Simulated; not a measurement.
**CHB (singlet): correlated methods under varied settings at distance B1–H3 = 1.314 Å**

Aim: run CHB (singlet) at one geometry under a spread of methods and options, and see what each costs and gives.

The runs use an electronic-structure code, Gaussian basis; the settings change from run to run.

18 further runs of the same task are left out: 3 for a known fault of the program, 11 that didn't finish, 4 set aside as unsound or not needed.

## Step 1: What is computed

The geometry derives from a PBE0/def2-TZVP stationary point (not a proven minimum). One bond is set to the value named and the two fragments are kept rigid.

3 atoms, charge 0, spin multiplicity 1.

Atoms are counted from 1 here; the program's logs count them from 0.

Bond lengths: B1–C2 1.464 Å, B1–H3 1.314 Å. Angles: C2–B1–H3 180.0°.

## Step 2: CCSD on RHF/6-31G

Contents of in.yaml:

```yaml
crystal:
  periodic: [false, false, false]
  atoms:
    - {symbol: B, position_ang: [0.000000, 0.000000, 0.050052]}
    - {symbol: C, position_ang: [0.000000, 0.000000, -1.414105]}
    - {symbol: H, position_ang: [0.000000, 0.000000, 1.364052]}
basis:
  gaussian: {orbitals: 6-31G, point_charges: [{charge: -0.50, position_ang: [3.618, 0.483, -0.586]}]}
magnetization: {spin_polarized: false}
correlation: {method: ccsd, electrons: outside_noble_gas}
```

Started as:

```sh
$ dft run in.yaml --threads 1 --pin off --events-out ev --progress --plain --max-ram 2393MiB
```

The program printed:

```text
Functional definition: HF
  name "HF"
  cite "Fock, Z. Phys. 61, 126 (1930) doi:10.1007/BF01340294"
  parent pbe
  exchange = exact_x
  correlation = 0
285 factors; integrals over basis functions are off by at most 2.5e-4 eV
mean field evaluation 1: about -1709.7265 eV, gradient 1.3e1 eV
mean field evaluation 2: about -1709.7285 eV, gradient 1.3e1 eV
mean field evaluation 4: about -1710.5776 eV, gradient 2.0e0 eV
mean field evaluation 8: about -1710.6202 eV, gradient 1.1e-3 eV
mean field evaluation 16: about -1710.5743 eV, gradient 2.0e0 eV
mean field evaluation 32: about -1710.4087 eV, gradient 1.7e-2 eV
mean field evaluation 64: about -1710.4119 eV, gradient 2.5e-2 eV
mean field evaluation 96: about -1706.8630 eV, gradient 6.9e-3 eV
mean field -1710.62017570 eV, -62.8641319568 hartree, gradient 1.2e-6 eV, S^2 0.000000; 6 other end points of the search recorded, 0 dependent functions left out; unrestricted orbitals would lower it
determinant -1710.62017570 eV, -62.8641319568 hartree, with singles and doubles -1714.45002329 eV, -63.0048762600 hartree
determinant -1710.40872180 eV, -62.8563611695 hartree, with singles and doubles -1714.25524910 eV, -62.9977184404 hartree
determinant -1710.62017570 eV, -62.8641319568 hartree, with singles and doubles -1714.45242562 eV, -63.0049645438 hartree
determinant -1710.40872180 eV, -62.8563611695 hartree, with singles and doubles -1714.25897279 eV, -62.9978552836 hartree
2 core orbitals not correlated: weight in the atoms' cores, before any rotation towards them, 1.000 or more for the frozen orbitals, at most 0.000 for the correlated occupied ones
reference -1710.62017570 eV, -62.8641319568 hartree; 4, 4 occupied and 14, 14 virtual orbitals, 285 factors
second order -2.96971862 eV of doubles, -0.00000000 eV of singles
cycle   1  -3.83225067 eV  change   -7.5e-7 eV  update   3.4e-6
Total energy: -1714.45242637 eV, -63.0049645714 hartree
```

Wall time 0.21 s (1 thread of Arm Neoverse V2, shared host).

From the report: correlation -3.8323 eV; T1 0.015; largest double amplitude 0.17.

## Step 3: CASSCF(4,4)/def2-mTZVP

Contents of in.yaml:

```yaml
crystal:
  periodic: [false, false, false]
  atoms:
    - {symbol: B, position_ang: [0.000000, 0.000000, 0.050052]}
    - {symbol: C, position_ang: [0.000000, 0.000000, -1.414105]}
    - {symbol: H, position_ang: [0.000000, 0.000000, 1.364052]}
basis:
  gaussian: {orbitals: def2-mTZVP, fitting: {mean_field: def2-universal-jkfit}}
correlation: {active_space: {window: {electrons: 4, orbitals: 4}}}
```

Launched as before.

The program printed:

```text
Functional definition: HF
  name "HF"
  cite "Fock, Z. Phys. 61, 126 (1930) doi:10.1007/BF01340294"
  parent pbe
  exchange = exact_x
  correlation = 0
168 factors; integrals over basis functions are off by at most 5.0e-1 eV
mean field evaluation 1: about -1710.6229 eV, gradient 1.4e1 eV
mean field evaluation 2: about -1711.4254 eV, gradient 5.6e0 eV
mean field evaluation 4: about -1711.5900 eV, gradient 6.2e-1 eV
mean field evaluation 8: about -1702.3204 eV, gradient 3.5e1 eV
mean field evaluation 16: about -1703.0108 eV, gradient 3.6e1 eV
mean field evaluation 32: about -1707.2106 eV, gradient 1.1e1 eV
mean field -1711.59432548 eV, -62.8999313010 hartree, gradient 6.9e-7 eV, S^2 0.000000; 6 other end points of the search recorded, 0 dependent functions left out
reference -1711.59432548 eV, -62.8999313010 hartree; 6, 6 occupied and 35, 35 virtual orbitals, 168 factors
state -1713.07698218 eV, -62.9544179298 hartree
Total energy: -1713.07698218 eV, -62.9544179298 hartree
```

Run time: 0.39 s. Hardware: 1 thread of Arm Neoverse V2, shared host.

From the report: 36 determinants; active occupations 1.98, 1.92, 0.08, 0.02.

## Step 4: NEVPT4(SD)(2,6)/6-31G

Contents of in.yaml:

```yaml
crystal:
  periodic: [false, false, false]
  atoms:
    - {symbol: B, position_ang: [0.000000, 0.000000, 0.050052]}
    - {symbol: C, position_ang: [0.000000, 0.000000, -1.414105]}
    - {symbol: H, position_ang: [0.000000, 0.000000, 1.364052]}
basis:
  gaussian: {orbitals: 6-31G}
correlation: {method: fic_nevpt4_sd, electrons: all, active_space: {window: {electrons: 2, orbitals: 6}}}
```

The command is unchanged.

The program printed:

```text
Functional definition: HF
  name "HF"
  cite "Fock, Z. Phys. 61, 126 (1930) doi:10.1007/BF01340294"
  parent pbe
  exchange = exact_x
  correlation = 0
285 factors; integrals over basis functions are off by at most 2.5e-4 eV
mean field evaluation 1: about -1709.5625 eV, gradient 1.3e1 eV
mean field evaluation 2: about -1709.5646 eV, gradient 1.3e1 eV
mean field evaluation 4: about -1710.4055 eV, gradient 2.0e0 eV
mean field evaluation 8: about -1710.4472 eV, gradient 4.0e-4 eV
mean field evaluation 16: about -1706.9394 eV, gradient 5.7e-2 eV
mean field evaluation 32: about -1708.6180 eV, gradient 4.3e0 eV
mean field -1710.44716668 eV, -62.8577739929 hartree, gradient 3.4e-6 eV, S^2 0.000000; 5 other end points of the search recorded, 0 dependent functions left out; unrestricted orbitals would lower it
reference -1710.44716668 eV, -62.8577739929 hartree; 6, 6 occupied and 14, 14 virtual orbitals, 285 factors
state -1711.60076180 eV, -62.9001678313 hartree
state -1711.60076180 eV, -62.9001678313 hartree; corrected -1714.39136525 eV, -63.0027206166 hartree
Total energy: -1714.39136525 eV, -63.0027206166 hartree
```

Wall time 0.51 s (1 thread of Arm Neoverse V2, shared host).

From the report: 18 determinants; active occupations 0.96, 0.96, 0.04, 0.04, 0.00, 0.00.

## Step 5: NEVPT2(8,5)/cc-pVDZ

Contents of in.yaml:

```yaml
crystal:
  periodic: [false, false, false]
  atoms:
    - {symbol: B, position_ang: [0.000000, 0.000000, 0.050052]}
    - {symbol: C, position_ang: [0.000000, 0.000000, -1.414105]}
    - {symbol: H, position_ang: [0.000000, 0.000000, 1.364052]}
basis:
  gaussian: {orbitals: cc-pVDZ}
correlation: {method: sc_nevpt2, electrons: outside_noble_gas, active_space: {window: {electrons: 8, orbitals: 5}, states: [{multiplicity: 1, weights: [1, 1, 1, 0.5]}], root: 0}}
scf: {lower_state_search: full}
```

The command is unchanged.

The program printed (excerpt; [...] marks lines left out):

```text
Functional definition: HF
  name "HF"
  cite "Fock, Z. Phys. 61, 126 (1930) doi:10.1007/BF01340294"
  parent pbe
[...]
580 factors; integrals over basis functions are off by at most 1.2e-7 eV
[...]
mean field -1711.40596470 eV, -62.8930091699 hartree, gradient 5.9e-7 eV, S^2 0.000000; 5 other end points of the search recorded, 0 dependent functions left out; unrestricted orbitals would lower it
reference -1711.40596470 eV, -62.8930091699 hartree; 6, 6 occupied and 27, 27 virtual orbitals, 580 factors
state -1711.86455569 eV, -62.9098620780 hartree
state -1711.86156867 eV, -62.9097523071 hartree
state -1711.33894937 eV, -62.8905464021 hartree
state -1710.15593625 eV, -62.8470714718 hartree
state -1711.86455569 eV, -62.9098620780 hartree; corrected -1715.48611149 eV, -63.0429517990 hartree
state -1711.86156867 eV, -62.9097523071 hartree; corrected -1715.47452846 eV, -63.0425261306 hartree
state -1711.33894937 eV, -62.8905464021 hartree; corrected -1715.06038268 eV, -63.0273065539 hartree
state -1710.15593625 eV, -62.8470714718 hartree; corrected -1714.62657724 eV, -63.0113644978 hartree
Total energy: -1715.48611149 eV, -63.0429517990 hartree
```

Run time: 0.3 s. Hardware: 1 thread of Arm Neoverse V2, shared host.

From the report: 2 determinants; active occupations (of the averaged states) 2.00, 1.99, 1.85, 1.15, 1.01.

## Step 6: BCCD(T)/6-31G

Contents of in.yaml:

```yaml
crystal:
  periodic: [false, false, false]
  atoms:
    - {symbol: B, position_ang: [0.000000, 0.000000, 0.050052]}
    - {symbol: C, position_ang: [0.000000, 0.000000, -1.414105]}
    - {symbol: H, position_ang: [0.000000, 0.000000, 1.364052]}
basis:
  gaussian: {orbitals: 6-31G}
magnetization: {spin_polarized: false}
hamiltonian: {xc: {name: PBE}}
correlation: {method: bccd_t, electrons: all, diis_vectors: 12}
```

Same command.

The program printed (excerpt; [...] marks lines left out):

```text
Functional definition: PBE
  name "PBE"
  cite "Perdew, Burke & Ernzerhof, Phys. Rev. Lett. 77, 3865 (1996) doi:10.1103/PhysRevLett.77.3865"
  parent pbe
[...]
285 factors; integrals over basis functions are off by at most 2.5e-4 eV
[...]
mean field -1718.64671571 eV, -63.1591018618 hartree, gradient 3.2e-6 eV, S^2 0.000000; 5 other end points of the search recorded, 0 dependent functions left out; unrestricted orbitals would lower it
unrestricted determinant -1711.37440913 eV, -62.8918495244 hartree, S^2 1.0000
reference -1710.18337526 eV, -62.8480798368 hartree; 6, 6 occupied and 14, 14 virtual orbitals, 285 factors
second order -3.23519120 eV of doubles, -0.22069979 eV of singles
cycle   1  -3.80930467 eV  change   -3.6e-1 eV  update   7.2e-2
[...]
cycle  15  -4.15433361 eV  change    9.6e-7 eV  update   6.3e-6
perturbative correction -0.13184442 eV, -0.0048451929 hartree
Total energy: -1714.46955328 eV, -63.0055939740 hartree
```

Wall time 0.84 s (1 thread of Arm Neoverse V2, shared host).

From the report: correlation -4.2862 eV; largest double amplitude 0.17.

## Step 7: BCCD/cc-pVTZ

Edit in.yaml of step 6 so:

```diff
@@ -7,5 +7,6 @@
 basis:
-  gaussian: {orbitals: 6-31G}
+  gaussian: {orbitals: cc-pVTZ}
 magnetization: {spin_polarized: false}
-hamiltonian: {xc: {name: PBE}}
-correlation: {method: bccd_t, electrons: all, diis_vectors: 12}
+hamiltonian: {xc: {name: PBE0}}
+correlation: {method: bccd, electrons: outside_noble_gas}
+accuracy: high
```

Launched as before.

The program printed (excerpt; [...] marks lines left out):

```text
Functional definition: PBE0
  name "PBE0"
  cite "Adamo & Barone, J. Chem. Phys. 110, 6158 (1999) doi:10.1063/1.478522"
  cite "Perdew, Burke & Ernzerhof, Phys. Rev. Lett. 77, 3865 (1996) doi:10.1103/PhysRevLett.77.3865"
  parent pbe
[...]
1075 factors; integrals over basis functions are off by at most 3.2e-9 eV
[...]
mean field -1719.85796507 eV, -63.2036144547 hartree, gradient 8.8e-8 eV, S^2 0.000000; 0 other end points of the search recorded, 0 dependent functions left out; unrestricted orbitals would lower it
[...]
unrestricted determinant -1712.86114757 eV, -62.9464861541 hartree, S^2 1.0108
2 core orbitals not correlated: weight in the atoms' cores, before any rotation towards them, 1.000 or more for the frozen orbitals, at most 0.000 for the correlated occupied ones
reference -1711.51240992 eV, -62.8969209598 hartree; 4, 4 occupied and 68, 68 virtual orbitals, 1075 factors
second order -5.63521114 eV of doubles, -0.14811702 eV of singles
cycle   1  -6.17760205 eV  change   -4.0e-1 eV  update   7.1e-2
[...]
cycle  33  -6.53414959 eV  change  -8.0e-11 eV  update  8.4e-10
Total energy: -1718.04655951 eV, -63.1370465281 hartree
```

Run time: 4.2 s. Hardware: 1 thread of Arm Neoverse V2, shared host; peak memory 0.32 GiB.

From the report: correlation -6.5341 eV; largest double amplitude 0.11.

## Step 8: The runs in one table

```csv
level,correlated,functions,energy (eV),time
CCSD on RHF/6-31G (beside a point charge),outside noble gas,20,-1714.4524,0.21 s
"CASSCF(4,4)/def2-mTZVP",,41,-1713.0770,0.39 s
"NEVPT4(SD)(2,6)/6-31G",all,20,-1714.3914,0.51 s
"NEVPT2(8,5)/cc-pVDZ (lowest root of an average)",outside noble gas,33,-1715.4861,0.3 s
BCCD(T)/6-31G (on PBE orbitals),all,20,-1714.4696,0.84 s
BCCD/cc-pVTZ (on PBE0 orbitals),outside noble gas,74,-1718.0466,4.2 s
```

## Step 9: Summary of results

| quantity | value |
| --- | --- |
| runs | 6 |
| quickest | CCSD on RHF/6-31G (beside a point charge), 0.21 s |
| slowest | BCCD/cc-pVTZ (on PBE0 orbitals), 4.2 s |

Total energies in different bases, with other cores or another treatment of relativity can't be set against each other. BCCD/cc-pVTZ (on PBE0 orbitals) took 20 times as long as CCSD on RHF/6-31G (beside a point charge); the jobs differ in more than the method.
